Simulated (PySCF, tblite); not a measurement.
**C₃H₇NO₂: geometry, infrared bands, NMR shifts, spin-spin couplings, electronic excitations and core binding energies**

Aim: predict the infrared bands, NMR shifts, spin-spin couplings, electronic excitations and core binding energies of C₃H₇NO₂ (`CC(C)[N+](=O)[O-]`).

Programs: tblite 0.8.0 and PySCF 2.14.0, with density-fitted response routines of our own. Each step states its level of theory. These are calculated values for one molecule in the gas phase, unless marked as measured. Atoms count from 0, in the outputs and in this text.

**Measured values to compare with.**

Pretsch, Buehlmann, Badertscher, Structure Determination of Organic Compounds, 4th ed. (2009) reports, for a solution: ¹³C shift of C1 against TMS 78.8 ppm; ¹³C shift of C0, C2 against TMS 20.8 ppm; ¹H shift of H9 against TMS 4.44 ppm; ¹H shift of H6, H7, H8, H10, H11, H12 against TMS 1.53 ppm.

The runs below are set against these values where they give the same quantity.

## Step 1: The molecule as given

13 atoms, charge 0, multiplicity 1; geometry from: force field or distance geometry start.

Bonds of the start (Å): C0–C1 1.52, C1–C2 1.54, C1–N3 1.51, N3–O4 1.23, N3–O5 1.24, C0–H6 1.09, C0–H7 1.10, C0–H8 1.09, C1–H9 1.08, C2–H10 1.09, C2–H11 1.09, C2–H12 1.09.

## Step 2: Optimising the geometry with GFN2-xTB

What the job is given:

```
{"job": {"kind": "relax", "xc": "GFN2-xTB", "basis": "xTB"}, "charge": 0, "multiplicity": 1}
C     -0.923200    -1.053200     0.026100
C     -0.163700     0.214400    -0.342300
C      1.353900    -0.016900    -0.400200
N     -0.442900     1.272700     0.702300
O     -0.990600     2.301400     0.324800
O     -0.117000     1.025300     1.877500
H     -0.600200    -1.472700     0.977300
H     -1.998500    -0.839300     0.114100
H     -0.790400    -1.819100    -0.743000
H     -0.524800     0.606500    -1.283500
H      1.585000    -0.731900    -1.196600
H      1.741600    -0.410100     0.539000
H      1.866500     0.923300    -0.613300
```

On the command line:

```bash
$ OMP_NUM_THREADS=1 python probes_run.py task.json out
```

The driver reads the jobs from task.json and runs them one after another.

Output:

```text
step      E/eV     max force
  0    -570.20085    2.527
  1    -570.26651    1.408
  2    -570.27940    0.711
  3    -570.28479    0.363
  4    -570.28914    0.229
  5    -570.29314    0.219
  6    -570.29478    0.155
  7    -570.29587    0.075
  8    -570.29642    0.081
  9    -570.29712    0.108
 10    -570.29787    0.102
 11    -570.29865    0.064
 12    -570.29928    0.056
 13    -570.29981    0.067
 14    -570.30025    0.057
 15    -570.30055    0.040
 16    -570.30072    0.028
 17    -570.30081    0.024
 18    -570.30087    0.022
 19    -570.30093    0.024
 20    -570.30101    0.025
 21    -570.30111    0.028
 22    -570.30127    0.041
 23    -570.30151    0.047
 24    -570.30178    0.045
 25    -570.30202    0.043
 26    -570.30224    0.045
 27    -570.30246    0.044
 28    -570.30266    0.039
 29    -570.30279    0.032
 30    -570.30287    0.019
 31    -570.30292    0.018
 32    -570.30294    0.010
 33    -570.30295    0.007
```

Relaxation path: (not every step is listed)

```
step  energy from step 0 (eV)  largest force (eV/Å)
   0                   0.0000                2.5266
   1                  -0.0657                1.4081
   2                  -0.0786                0.7110
   3                  -0.0839                0.3629
   4                  -0.0883                0.2287
   5                  -0.0923                0.2190
   6                  -0.0939                0.1552
   7                  -0.0950                0.0750
   8                  -0.0956                0.0813
  10                  -0.0970                0.1022
  12                  -0.0984                0.0562
  14                  -0.0994                0.0566
  16                  -0.0999                0.0275
  18                  -0.1000                0.0217
  20                  -0.1002                0.0252
  22                  -0.1004                0.0405
  24                  -0.1009                0.0451
  26                  -0.1014                0.0453
  28                  -0.1018                0.0392
  29                  -0.1019                0.0316
  30                  -0.1020                0.0193
  31                  -0.1021                0.0177
  32                  -0.1021                0.0104
  33                  -0.1021                0.0071
```

Distances of close pairs at the start and the end, largest changes first:

```
  bond  before (Å)  after (Å)  change (Å)
 N3–O5       1.244      1.206      -0.038
 C1–N3       1.513      1.486      -0.027
 N3–O4       1.225      1.207      -0.018
 C1–C2       1.536      1.523      -0.013
 C0–H7       1.100      1.088      -0.012
 C1–H9       1.082      1.094      +0.012
C2–H10       1.095      1.086      -0.009
 C0–H8       1.094      1.086      -0.007
```

The final coordinates are the input of the step that follows.

## Step 3: Vibrational analysis with GFN2-xTB

What the job is given:

```
{"job": {"kind": "ir", "xc": "GFN2-xTB", "basis": "xTB"}, "charge": 0, "multiplicity": 1}
C     -0.927642    -1.043458     0.020858
C     -0.167810     0.225510    -0.343706
C      1.335864    -0.010708    -0.406222
N     -0.430128     1.237935     0.712440
O     -0.962703     2.266296     0.372368
O     -0.093078     0.963798     1.837540
H     -0.608135    -1.396905     0.998678
H     -1.999479    -0.859881     0.046355
H     -0.726224    -1.817116    -0.714602
H     -0.540651     0.653743    -1.278570
H      1.558236    -0.774287    -1.146256
H      1.696123    -0.345917     0.563894
H      1.861238     0.901477    -0.680506
```

Output:

```text
mode    cm-1     km/mol
  1      28.5      0.14
  2     184.2      0.29
  3     217.3      0.85
  4     248.9      7.29
  5     289.3      2.66
  6     335.0      0.39
  7     548.1      4.75
  8     663.8      9.06
  9     720.9     22.32
 10     850.4     72.09
 11     944.7     10.20
 12     955.9      5.38
 13     981.6      0.00
 14    1109.1     12.47
 15    1141.2      0.53
 16    1184.6      5.98
 17    1272.5      8.53
 18    1295.8      0.31
 19    1368.4    185.09
 20    1399.8      8.96
 21    1416.3     31.69
 22    1474.9      5.19
 23    1479.9      0.04
 24    1486.7     14.55
 25    1491.7     18.58
 26    1705.9    444.39
 27    2972.9     13.38
 28    3043.4     18.68
 29    3045.5      6.99
 30    3048.3      6.98
 31    3051.6     20.65
 32    3056.4      3.71
 33    3060.1     28.49
```

Which atoms move in the most intense modes:

```
cm⁻¹  km/mol                                 atoms
 721    22.3                               N3 76 %
 850    72.1             N3 28 %, O5 22 %, O4 21 %
1368   185.1             N3 42 %, O4 25 %, O5 25 %
1416    31.7  H6 15 %, H11 15 %, H8 13 %, H10 13 %
1706   444.4             N3 66 %, O4 16 %, O5 16 %
3043    18.7                     H12 50 %, H7 23 %
3052    20.6                     H6 54 %, H11 37 %
3060    28.5                     H8 54 %, H10 38 %
```

## Step 4: Geometry optimisation at PBE0-D3(BJ)/def2-SVP

Settings changed since step 3:

```diff
@@ -1,2 +1,2 @@
-{"job": {"kind": "ir", "xc": "GFN2-xTB", "basis": "xTB"}, "charge": 0, "multiplicity": 1}
+{"job": {"xc": "PBE0", "basis": "def2-SVP", "d3": "d3bj", "grid": 1, "kind": "geom"}, "charge": 0, "multiplicity": 1}
 C     -0.927642    -1.043458     0.020858
```

Output:

```text
step   0  E = -323.05551116  max force = 0.017714
step   1  E = -323.05677057  max force = 0.002749
step   2  E = -323.05678186  max force = 0.001038
step   3  E = -323.05677999  max force = 0.001585
step   4  E = -323.05678791  max force = 0.000343
optimisation converged
```

Wall time 43 s (1 thread, shared host).

Relaxation path:

```
step  energy from step 0 (eV)  largest force component (eV/Å)
   0                   0.0000                          0.9109
   1                  -0.0343                          0.1414
   2                  -0.0346                          0.0534
   3                  -0.0345                          0.0815
   4                  -0.0347                          0.0176
```

Distances of close pairs at the start and the end, largest changes first:

```
  bond  before (Å)  after (Å)  change (Å)
 C1–N3       1.486      1.511      +0.025
 C0–H8       1.086      1.099      +0.013
C2–H10       1.086      1.099      +0.013
 C0–H7       1.088      1.100      +0.012
C2–H12       1.088      1.100      +0.012
C2–H11       1.088      1.099      +0.011
 C0–H6       1.088      1.099      +0.011
 C0–C1       1.523      1.516      -0.007
```

The next job starts from the end point, and lists it.

```
                         at the end point                value
  point group (found at 0.08 Å tolerance)                   Cs
rotational constants (GHz, main isotopes)  5.192, 2.934, 2.735
                        dipole moment (D)                 3.68
```

## Step 5: Nuclear shieldings: PBE0/pcSseg-1

What the job is given:

```
{"job": {"kind": "nmr", "xc": "PBE0", "basis": "pcSseg-1"}, "charge": 0, "multiplicity": 1}
C     -0.987705    -0.951638    -0.055002
C     -0.213165     0.299432    -0.421515
C      1.288032     0.090454    -0.475374
N     -0.507668     1.363635     0.610284
O     -1.022649     2.385428     0.223033
O     -0.202922     1.114290     1.753798
H     -0.660917    -1.327860     0.924629
H     -2.068816    -0.754558    -0.015924
H     -0.807654    -1.729481    -0.810609
H     -0.585425     0.736993    -1.356628
H      1.526894    -0.662036    -1.240255
H      1.658169    -0.264078     0.496973
H      1.810855     1.022270    -0.735359
```

With the program's defaults for keys left out, this is: GIAO PBE0/pcSseg-1 NMR shielding, non-relativistic, gas phase.

Output:

```text
coarse grid: 10832 points
cycle   1  E = -322.9651731334  dE =  1.043e+00  |g| = 1.140e+00  |ddm| = 3.123e+00
cycle   2  E = -322.4929763625  dE =  4.722e-01  |g| = 2.081e+00  |ddm| = 1.665e+00
cycle   3  E = -323.1960531407  dE = -7.031e-01  |g| = 1.105e-01  |ddm| = 1.099e+00
cycle   4  E = -323.1974281046  dE = -1.375e-03  |g| = 8.164e-02  |ddm| = 1.306e-01
cycle   5  E = -323.1985813624  dE = -1.153e-03  |g| = 4.058e-02  |ddm| = 7.034e-02
cycle   6  E = -323.1988777588  dE = -2.964e-04  |g| = 7.833e-03  |ddm| = 2.924e-02
cycle   7  E = -323.1988895205  dE = -1.176e-05  |g| = 1.772e-03  |ddm| = 6.229e-03
cycle   8  E = -323.1988901349  dE = -6.145e-07  |g| = 3.332e-04  |ddm| = 1.696e-03
final grid: 104640 points
cycle   9  E = -323.2549399571  dE = -1.507e-05  |g| = 1.329e-02  |ddm| = 2.381e-02
cycle  10  E = -323.2548823184  dE =  5.764e-05  |g| = 2.250e-02  |ddm| = 2.135e-02
cycle  11  E = -323.2549724004  dE = -9.008e-05  |g| = 1.891e-03  |ddm| = 1.318e-02
cycle  12  E = -323.2549731290  dE = -7.286e-07  |g| = 3.265e-04  |ddm| = 1.284e-03
cycle  13  E = -323.2549731309  dE = -1.846e-09  |g| = 3.194e-04  |ddm| = 3.937e-04
cycle  14  E = -323.2549731497  dE = -1.884e-08  |g| = 4.349e-05  |ddm| = 2.216e-04
cycle  15  E = -323.2549731501  dE = -3.772e-10  |g| = 1.304e-05  |ddm| = 4.082e-05
converged SCF energy = -323.2549731501

GIAO shielding tensors (ppm)
atom      isotropic    diamagn.    paramagn.     s11        s22        s33       span
  0 C      161.950     247.206     -85.257    146.941    154.155    184.753     37.811
  1 C      104.222     247.774    -143.553     71.908     78.024    162.732     90.824
  2 C      161.787     247.186     -85.399    146.821    153.670    184.871     38.050
  3 N     -162.956     313.533    -476.489   -278.871   -262.764     52.767    331.638
  4 O     -349.417     397.044    -746.462   -739.998   -431.899    123.645    863.643
  5 O     -301.178     399.058    -700.235   -673.049   -438.837    208.354    881.403
  6 H       29.508      29.372       0.136     26.131     28.354     34.039      7.908
  7 H       29.704      28.803       0.901     25.655     27.466     35.991     10.336
  8 H       30.252      29.303       0.949     26.727     27.985     36.045      9.317
  9 H       27.107      31.340      -4.232     25.425     25.704     30.192      4.766
 10 H       30.240      29.297       0.943     26.722     27.970     36.028      9.306
 11 H       29.532      29.364       0.168     26.133     28.413     34.051      7.918
 12 H       29.683      28.788       0.894     25.627     27.476     35.945     10.318
```

Wall time 24 s (1 thread, shared host).

Shifts follow as δ = σ(reference) − σ, with reference shieldings (ppm) from runs at the same level and on the same kind of geometry: ¹H TMS 31.27, ¹³C TMS 184.4, ¹⁵N NH3 265.7, ¹⁷O H2O 334.6. The references are single molecules in the gas phase, so shifts against H2O, NH3, PH3, H3PO4 or CFCl3 are not on the usual liquid scales and can be off by tens of ppm. Atoms listed in one row are averaged.

```
                    atoms                        environment  σ (ppm)  δ (ppm)  δ scaled to CDCl3  measured
                       C1                 sp3 CH bonded to N    104.2     80.2               77.4      78.8
                   C0, C2                      methyl carbon    161.9     22.5               21.4      20.8
                       H9  hydrogen on an sp3 CH bonded to N    27.11     4.16               4.16      4.44
H6, H7, H8, H10, H11, H12        hydrogen on a methyl carbon    29.82     1.45               1.59      1.53
                       N3                     nitro nitrogen   -163.0    428.6                  –         –
                   O4, O5                 oxygen bonded to N   -325.3    659.9                  –         –
```

The scaled column applies a straight-line fit of computed shieldings to shifts measured in CDCl3 (root-mean-square error 0.21 ppm for H, 2.0 ppm for C).

Sources of the measured values: solution, not stated per compound (mostly CDCl3 or CCl4); Pretsch, Buehlmann, Badertscher, Structure Determination of Organic Compounds, 4th ed. (2009), against TMS.

Charges from the same density, by scheme (e):

```
 atoms  Mulliken    IAO  Hirshfeld  ESP fit
C0, C2     -0.23  -0.42      -0.12    -0.49
    C1     -0.16  -0.04       0.02     0.29
    N3      0.31   0.57       0.25     0.71
O4, O5     -0.31  -0.39      -0.19    -0.44
```

Mayer bond orders: C0–C1 1.02, C1–C2 1.02, C1–N3 0.77, N3–O4 1.60, N3–O5 1.58.

## Step 6: J couplings: B3LYP/pcJ-1

Settings changed since step 5:

```diff
@@ -1,2 +1,2 @@
-{"job": {"kind": "nmr", "xc": "PBE0", "basis": "pcSseg-1"}, "charge": 0, "multiplicity": 1}
+{"job": {"kind": "j", "xc": "B3LYP", "basis": "pcJ-1"}, "charge": 0, "multiplicity": 1}
 C     -0.987705    -0.951638    -0.055002
```

Level: B3LYP/pcJ-1 indirect spin-spin coupling, non-relativistic, gas phase.

Output:

```text
coarse grid: 10832 points
cycle   1  E = -323.3353372679  dE =  9.902e-01  |g| = 1.213e+00  |ddm| = 2.878e+00
cycle   2  E = -322.7329917006  dE =  6.023e-01  |g| = 2.324e+00  |ddm| = 1.828e+00
cycle   3  E = -323.5884891830  dE = -8.555e-01  |g| = 1.439e-01  |ddm| = 1.220e+00
cycle   4  E = -323.5904131168  dE = -1.924e-03  |g| = 1.151e-01  |ddm| = 1.665e-01
cycle   5  E = -323.5924475947  dE = -2.034e-03  |g| = 6.415e-02  |ddm| = 9.753e-02
cycle   6  E = -323.5931842493  dE = -7.367e-04  |g| = 1.018e-02  |ddm| = 4.376e-02
cycle   7  E = -323.5932036390  dE = -1.939e-05  |g| = 2.493e-03  |ddm| = 8.148e-03
cycle   8  E = -323.5932048251  dE = -1.186e-06  |g| = 4.336e-04  |ddm| = 2.310e-03
final grid: 104640 points
cycle   9  E = -323.6608600504  dE = -1.360e-04  |g| = 7.533e-03  |ddm| = 1.671e-02
cycle  10  E = -323.6608439202  dE =  1.613e-05  |g| = 1.176e-02  |ddm| = 1.143e-02
cycle  11  E = -323.6608699094  dE = -2.599e-05  |g| = 1.721e-03  |ddm| = 7.506e-03
cycle  12  E = -323.6608703083  dE = -3.988e-07  |g| = 7.603e-04  |ddm| = 1.192e-03
cycle  13  E = -323.6608704097  dE = -1.014e-07  |g| = 3.034e-04  |ddm| = 5.428e-04
cycle  14  E = -323.6608704260  dE = -1.636e-08  |g| = 5.897e-05  |ddm| = 2.128e-04
cycle  15  E = -323.6608704266  dE = -6.235e-10  |g| = 1.592e-05  |ddm| = 4.809e-05
converged SCF energy = -323.6608704266

Indirect spin-spin couplings (Hz)
  i      j    bonds     total        FC       PSO       DSO        SD
  0 C    1 C    1     37.430    37.996    -0.802     0.237         -
  0 C    2 C    2      0.095     0.278    -0.184     0.000         -
  0 C    3 N    2      0.253     0.074     0.149    -0.033     0.064
  0 C    4 O    3     -0.027    -0.116     0.046     0.044         -
  0 C    5 O    3     -0.542    -0.745     0.201     0.002         -
  0 C    6 H    1    139.002   137.410     0.862     0.730         -
  0 C    7 H    1    135.760   134.051     1.017     0.692         -
  0 C    8 H    1    134.354   132.586     1.097     0.670         -
  0 C    9 H    2     -1.665    -1.615     0.080    -0.130         -
  0 C   10 H    3      2.116     2.116     0.001    -0.001         -
  0 C   11 H    3      3.416     3.432    -0.037     0.020         -
  0 C   12 H    3     10.822    10.866     0.403    -0.447         -
  1 C    2 C    1     37.292    37.851    -0.796     0.236         -
  1 C    3 N    1     -8.522    -8.438     0.803    -0.159    -0.728
  1 C    4 O    2     -2.522    -4.437     1.890     0.025         -
  1 C    5 O    2     -1.562    -3.213     1.629     0.022         -
  1 C    6 H    2     -6.198    -6.209     0.020    -0.010         -
  1 C    7 H    2     -3.861    -3.732    -0.087    -0.042         -
  1 C    8 H    2     -0.799    -0.852     0.067    -0.014         -
  1 C    9 H    1    153.221   152.213    -0.167     1.175         -
  1 C   10 H    2     -0.877    -0.931     0.067    -0.014         -
  1 C   11 H    2     -6.143    -6.151     0.018    -0.010         -
  1 C   12 H    2     -3.863    -3.735    -0.087    -0.042         -
  2 C    3 N    2      0.268     0.082     0.152    -0.034     0.068
  2 C    4 O    3     -0.022    -0.111     0.047     0.042         -
  2 C    5 O    3     -0.478    -0.677     0.195     0.003         -
  2 C    6 H    3      3.438     3.453    -0.037     0.022         -
  2 C    7 H    3     10.830    10.874     0.403    -0.447         -
  2 C    8 H    3      2.112     2.112     0.001    -0.002         -
  2 C    9 H    2     -1.772    -1.724     0.081    -0.129         -
  2 C   10 H    1    134.541   132.778     1.092     0.670         -
  2 C   11 H    1    138.909   137.315     0.866     0.729         -
  2 C   12 H    1    135.738   134.033     1.014     0.691         -
  3 N    4 O    1    -44.903   -32.645   -11.902     0.061    -0.417
  3 N    5 O    1    -44.798   -32.801   -11.635     0.063    -0.426
  3 N    6 H    3     -1.146    -1.263     0.164    -0.075     0.028
  3 N    7 H    3     -1.144    -1.129     0.052    -0.114     0.047
  3 N    8 H    3     -7.185    -7.158    -0.125     0.119    -0.021
  3 N    9 H    2      0.804     0.580     0.319    -0.128     0.032
  3 N   10 H    3     -7.181    -7.153    -0.126     0.119    -0.021
  3 N   11 H    3     -1.181    -1.290     0.158    -0.078     0.028
  3 N   12 H    3     -1.135    -1.121     0.053    -0.114     0.047
  4 O    6 H    4      0.168     0.023    -0.088     0.234         -
  4 O    9 H    3     -0.517    -0.931     0.499    -0.085         -
  4 O   11 H    4      0.155     0.025    -0.100     0.230         -
  5 O    6 H    4     -0.196    -0.219     0.181    -0.158         -
  5 O    8 H    4     -0.284    -0.301    -0.194     0.211         -
  5 O    9 H    3     -0.401    -0.984     0.201     0.382         -
  5 O   10 H    4     -0.271    -0.284    -0.197     0.211         -
  5 O   11 H    4     -0.191    -0.203     0.166    -0.154         -
  6 H    7 H    2    -13.286   -13.388     2.388    -2.285         -
  6 H    8 H    2    -14.539   -14.642     2.476    -2.372         -
  6 H    9 H    3     15.162    15.244     2.603    -2.684         -
  6 H   10 H    4     -0.389    -0.291     0.428    -0.526         -
  6 H   11 H    4     -0.304    -0.353    -1.365     1.415         -
  6 H   12 H    4     -0.457    -0.375     1.474    -1.556         -
  7 H    8 H    2    -14.845   -14.939     2.513    -2.420         -
  7 H    9 H    3      4.243     4.310     0.054    -0.121         -
  7 H   11 H    4     -0.460    -0.378     1.474    -1.555         -
  7 H   12 H    4      3.393     3.456     1.743    -1.805         -
  8 H    9 H    3      2.859     2.935     0.315    -0.391         -
  8 H   11 H    4     -0.387    -0.288     0.436    -0.534         -
  9 H   10 H    3      2.885     2.961     0.317    -0.394         -
  9 H   11 H    3     15.142    15.224     2.602    -2.684         -
  9 H   12 H    3      4.272     4.337     0.046    -0.111         -
 10 H   11 H    2    -14.535   -14.638     2.476    -2.372         -
 10 H   12 H    2    -14.865   -14.957     2.512    -2.419         -
 11 H   12 H    2    -13.251   -13.353     2.391    -2.289         -
```

It took 61 s on 1 thread, shared host.

Couplings of 1 Hz or more, nine at most for each number of bonds, with means over like pairs (isotopes 13C, 1H, 15N, 17O):

```
  pair  bonds  J (Hz)  Fermi contact (Hz)
 C1–H9      1   153.2               152.2
 C0–H6      1   136.4               134.7
 N3–O4      1   -44.9               -32.7
 C0–C1      1    37.4                37.9
 C1–N3      1    -8.5                -8.4
 H6–H7      2   -14.2               -14.3
 C1–H6      2    -3.6                -3.6
 C1–O4      2    -2.0                -3.8
 C0–H9      2    -1.7                -1.7
 H6–H9      3     7.4                 7.5
C0–H10      3     5.5                 5.5
 N3–H6      3    -3.2                -3.2
```

The spin-dipole term was solved for some atoms only; pairs without it lack that part.

The response was solved for the nuclei of C, H, N alone, so couplings that need other nuclei can be missing.

Quadrupole couplings from the field gradients of the same density:

```
atom  isotope  eQq/h (MHz)     η
  O4      17O         14.5  0.44
  O5      17O         13.9  0.51
  N3      14N       -1.678  0.35
```

Joined with the shifts from before (PBE0/pcSseg-1, unscaled), the couplings predict the line list below for 400 MHz.

¹H NMR δ 4.16 (sept, J = 7.4 Hz, 1H), 1.45 (d, J = 7.4 Hz, 6H).

(Part 1 of 2 ends here.)
